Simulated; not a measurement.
# MgS (triplet): correlated methods under varied settings

Aim: run MgS (triplet) at one geometry under a spread of methods and options, and see what each costs and gives.

Program: an electronic-structure code, Gaussian basis. Level of theory: the settings change from run to run. These are calculated values, not measurements.

24 further runs of the same task are left out: 8 for a known fault of the program, 2 for a mislabelled method, 7 that didn't finish, 7 set aside as unsound or not needed.

## Step 1: What is computed

The geometry is a PBE0/def2-TZVP stationary point (not a proven minimum).

2 atoms, charge 0, spin multiplicity 3.

Atoms are counted from 1 here; the program's logs count them from 0.

Bond lengths: S1–Mg2 2.340 Å.

## Step 2: CCSDT(Q)/B/6-31G

in.yaml

```yaml
crystal:
  periodic: [false, false, false]
  atoms:
    - {symbol: S, position_ang: [0.000000, 0.000000, 0.000000]}
    - {symbol: Mg, position_ang: [0.000000, 0.000000, 2.340400]}
basis:
  gaussian: {orbitals: 6-31G}
magnetization: {spin_polarized: true, initial_magnetization: 2}
hamiltonian: {xc: {name: PBE}}
correlation: {method: ccsdt_q_b, electrons: valence}
```

The run is started by

```sh
> dft run in.yaml --threads 1 --pin off --events-out ev --progress --plain --max-ram 2393MiB
```

Log, shortened:

```text
Functional definition: PBE
  name "PBE"
  cite "Perdew, Burke & Ernzerhof, Phys. Rev. Lett. 77, 3865 (1996) doi:10.1103/PhysRevLett.77.3865"
  parent pbe
[...]
493 factors; integrals over basis functions are off by at most 2.0e-7 eV
[...]
mean field -16269.56004821 eV, -597.8953038679 hartree, gradient 8.4e-7 eV, S^2 2.001364; 2 other end points of the search recorded, 0 dependent functions left out
6 core orbitals not correlated: weight in the atoms' cores, before any rotation towards them, 1.000 or more for the frozen orbitals, at most 0.000 for the correlated occupied ones
reference -16247.61288801 eV, -597.0887606068 hartree; 9, 7 occupied and 11, 13 virtual orbitals, 493 factors
second order -1.30849254 eV of doubles, -0.20487417 eV of singles
cycle   1  -1.59264903 eV  change   -8.5e-2 eV  update   6.4e-2
[...]
cycle  16  -1.75191232 eV  change    1.5e-7 eV  update   1.6e-6
perturbative correction -0.00106100 eV, -0.0000389911 hartree
Total energy: -16249.36586133 eV, -597.1531811880 hartree
```

Run time: 7.5 s. Hardware: 1 thread of Arm Neoverse V2, shared host; peak memory 0.26 GiB.

From the report: ⟨S²⟩ of the determinant 2.001 (pure triplet: 2.00); correlation -1.7530 eV; T1 0.016; largest double amplitude 0.05. The orbitals are Kohn-Sham ones, so correlation energy and T1 don't compare with those on Hartree-Fock orbitals.

## Step 3: CCSDT(Q) on ROHF/6-31G

in.yaml

```yaml
crystal:
  periodic: [false, false, false]
  atoms:
    - {symbol: S, position_ang: [0.000000, 0.000000, 0.000000]}
    - {symbol: Mg, position_ang: [0.000000, 0.000000, 2.340400]}
basis:
  gaussian: {orbitals: 6-31G}
magnetization: {spin_polarized: false, initial_magnetization: 2}
correlation: {method: ccsdt_q, electrons: outside_noble_gas}
accuracy: high
scf: {lower_state_search: light}
output: {forces: true}
```

Same command.

Log, shortened:

```text
Functional definition: HF
  name "HF"
  cite "Fock, Z. Phys. 61, 126 (1930) doi:10.1007/BF01340294"
  parent pbe
[...]
516 factors; integrals over basis functions are off by at most 3.1e-9 eV
[...]
mean field -16247.92269498 eV, -597.1001458029 hartree, gradient 7.7e-8 eV, S^2 2.000000; 9 other end points of the search recorded, 0 dependent functions left out
[...]
determinant -16247.92269498 eV, -597.1001458029 hartree, with singles and doubles -16249.29936242 eV, -597.1507373983 hartree
determinant -16246.70138428 eV, -597.0552634625 hartree, with singles and doubles -16248.03436418 eV, -597.1042495704 hartree
determinant -16245.29533993 eV, -597.0035922859 hartree, with singles and doubles -16246.94232203 eV, -597.0641177615 hartree
determinant -16244.71986190 eV, -596.9824438583 hartree, with singles and doubles -16246.24046176 eV, -597.0383248723 hartree
determinant -16244.53820276 eV, -596.9757680078 hartree, with singles and doubles -16246.07726413 eV, -597.0323274700 hartree
10 core orbitals not correlated: weight in the atoms' cores, before any rotation towards them, 1.000 or more for the frozen orbitals, at most 0.000 for the correlated occupied ones
reference -16247.92269498 eV, -597.1001458029 hartree; 5, 3 occupied and 11, 13 virtual orbitals, 516 factors
second order -1.06667287 eV of doubles, -0.01467250 eV of singles
cycle   1  -1.24695006 eV  change   -1.7e-1 eV  update   6.3e-2
[...]
cycle  30  -1.42527325 eV  change  -2.6e-10 eV  update  7.6e-10
perturbative correction 0.00061091 eV, 0.0000224507 hartree
[...]
Total energy: -16249.34735731 eV, -597.1525011781 hartree
Atom 0 at     0.000000     0.000000     0.000000 Å, force    -0.000000    -0.000000    -0.987076 eV/Å
Atom 1 at     0.000000     0.000000     2.340400 Å, force     0.000000     0.000000     0.987076 eV/Å
Dipole moment:     0.000000     0.000000     0.645144 e Å
```

Run time: 10 s. Hardware: 1 thread of Arm Neoverse V2, shared host.

From the report: correlation -1.4247 eV; T1 0.031; largest double amplitude 0.05.

## Step 4: BCCD(T)/6-31G*

in.yaml

```yaml
crystal:
  periodic: [false, false, false]
  atoms:
    - {symbol: S, position_ang: [0.000000, 0.000000, 0.000000]}
    - {symbol: Mg, position_ang: [0.000000, 0.000000, 2.340400]}
basis:
  gaussian: {orbitals: "6-31G*"}
magnetization: {spin_polarized: false, initial_magnetization: 2}
hamiltonian: {xc: {name: PBE0}}
correlation: {method: bccd_t, electrons: outside_noble_gas}
output: {forces: true}
```

Launched as before.

Log, shortened:

```text
Functional definition: PBE0
  name "PBE0"
  cite "Adamo & Barone, J. Chem. Phys. 110, 6158 (1999) doi:10.1063/1.478522"
  cite "Perdew, Burke & Ernzerhof, Phys. Rev. Lett. 77, 3865 (1996) doi:10.1103/PhysRevLett.77.3865"
  parent pbe
[...]
303 factors; integrals over basis functions are off by at most 4.5e-4 eV
[...]
mean field -16271.41349296 eV, -597.9634167059 hartree, gradient 1.2e-6 eV, S^2 2.000000; 2 other end points of the search recorded, 0 dependent functions left out
[...]
10 core orbitals not correlated: weight in the atoms' cores, before any rotation towards them, 1.000 or more for the frozen orbitals, at most 0.000 for the correlated occupied ones
reference -16248.16337702 eV, -597.1089907049 hartree; 5, 3 occupied and 23, 25 virtual orbitals, 303 factors
second order -3.15600849 eV of doubles, -0.14717507 eV of singles
cycle   1  -3.61022898 eV  change   -3.1e-1 eV  update   5.0e-2
[...]
cycle  14  -3.72603758 eV  change    2.0e-7 eV  update   3.4e-7
perturbative correction -0.10746347 eV, -0.0039492098 hartree
[...]
Total energy: -16251.99687807 eV, -597.2498692700 hartree
Atom 0 at     0.000000     0.000000     0.000000 Å, force     0.000000     0.000000    -0.064001 eV/Å
Atom 1 at     0.000000     0.000000     2.340400 Å, force    -0.000000    -0.000000     0.064001 eV/Å
Dipole moment:    -0.000000     0.000000     0.543223 e Å
```

Run time: 3.8 s. Hardware: 1 thread of Arm Neoverse V2, shared host.

From the report: correlation -3.8335 eV; largest double amplitude 0.04.

## Step 5: CASSCF(6,8)/6-31G

in.yaml

```yaml
crystal:
  periodic: [false, false, false]
  atoms:
    - {symbol: S, position_ang: [0.000000, 0.000000, 0.000000]}
    - {symbol: Mg, position_ang: [0.000000, 0.000000, 2.340400]}
basis:
  gaussian: {orbitals: 6-31G}
magnetization: {spin_polarized: false, initial_magnetization: 2}
correlation: {active_space: {window: {electrons: 6, orbitals: 8}, states: [{multiplicity: 3, weights: [1, 0.5, 1, 1]}, {multiplicity: 5, weights: [1]}]}}
```

Same command.

Log, shortened:

```text
Functional definition: HF
  name "HF"
  cite "Fock, Z. Phys. 61, 126 (1930) doi:10.1007/BF01340294"
  parent pbe
[...]
493 factors; integrals over basis functions are off by at most 2.0e-7 eV
[...]
mean field -16247.92269497 eV, -597.1001458025 hartree, gradient 4.6e-6 eV, S^2 2.000000; 6 other end points of the search recorded, 0 dependent functions left out
reference -16247.92269497 eV, -597.1001458025 hartree; 15, 13 occupied and 11, 13 virtual orbitals, 493 factors
state -16248.58303007 eV, -597.1244126699 hartree
state -16248.55821364 eV, -597.1235006828 hartree
state -16247.24945027 eV, -597.0754045164 hartree
state -16245.82104112 eV, -597.0229114480 hartree
state -16244.55849451 eV, -596.9765137160 hartree
Total energy: -16246.77580506 eV, -597.0579983759 hartree
```

Wall time 21 s (1 thread of Arm Neoverse V2, shared host).

From the report: 3,136 determinants; active occupations (of the averaged states) 1.76, 1.46, 1.32, 1.12, 0.30, 0.02, 0.02, 0.01.

## Step 6: All runs side by side

Where basis and cores are those of an earlier FCI/6-31G run (-16249.3473 eV), and the state is the same kind, the miss against it is given.

```csv
level,correlated,functions,energy (eV),from FCI (meV),time
CCSDT(Q)/B/6-31G (on PBE orbitals),valence,26,-16249.3659,,7.5 s
CCSDT(Q) on ROHF/6-31G,outside noble gas,26,-16249.3474,-0.1,10 s
BCCD(T)/6-31G* (on PBE0 orbitals),outside noble gas,38,-16251.9969,,3.8 s
"CASSCF(6,8)/6-31G (mean of several states)",,26,-16246.7758,,21 s
```

## Step 7: Summary of results

| quantity | value |
| --- | --- |
| runs | 4 |
| quickest | BCCD(T)/6-31G* (on PBE0 orbitals), 3.8 s |
| slowest | CASSCF(6,8)/6-31G (mean of several states), 21 s |

What this shows: Total energies in different bases, with other cores or another treatment of relativity can't be set against each other. CASSCF(6,8)/6-31G (mean of several states) took 5 times as long as BCCD(T)/6-31G* (on PBE0 orbitals); the jobs differ in more than the method.
